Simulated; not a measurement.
According to plane-wave PAW LDA, TiAl3 in the tetragonal phase (I4/mmm; Al on 2b, Al on 4d, Ti on 2a) relaxes to a = 3.779 Å, c = 8.485 Å. Al on 2b has 12 nearest neighbours from 2.67 Å (cuboctahedral); Al on 4d has 12 nearest neighbours from 2.67 Å (cuboctahedral). Its formation energy from the elements is -0.41 eV/atom, with no fitted shifts.

Electronic character: metallic (no gap).

The bulk modulus is 117 GPa. The relaxed-ion elastic constants in GPa are C11 = 211, C12 = 94.8, C13 = 50.2, C33 = 238, C44 = 102, C66 = 141. The elastic constants imply a Debye temperature near 692 K. The highest mode at Γ lies at 355 cm⁻¹.

Measured, for comparison: ΔH_f (eV/atom) -0.38 [room temperature; 298 K; as given in Amanda Wang, Ryan Kingsbury, Matthew McDermott et al., Scientific Reports (2021), doi:10.1038/s41598-021-94550-5] against -0.41. The calculation is for a static lattice.

The LDA relaxation kept the symmetry of its start; of distortions, only those at the zone centre were tested. No spin polarisation was allowed. As this level gives no gap, shear constants depend on the k-mesh and smearing (Fermi–Dirac, 0.1 eV here). As this level gives no gap, phonon frequencies hold no LO–TO term and depend on the k-mesh and smearing (Fermi–Dirac, 0.1 eV here). Axis ratios of metals converge slowly with the k-mesh, so a and c are less sure than the volume. The references are the lowest solids computed at this level, not always the standard phases.

Potentials: the later of the program's two PAW sets.
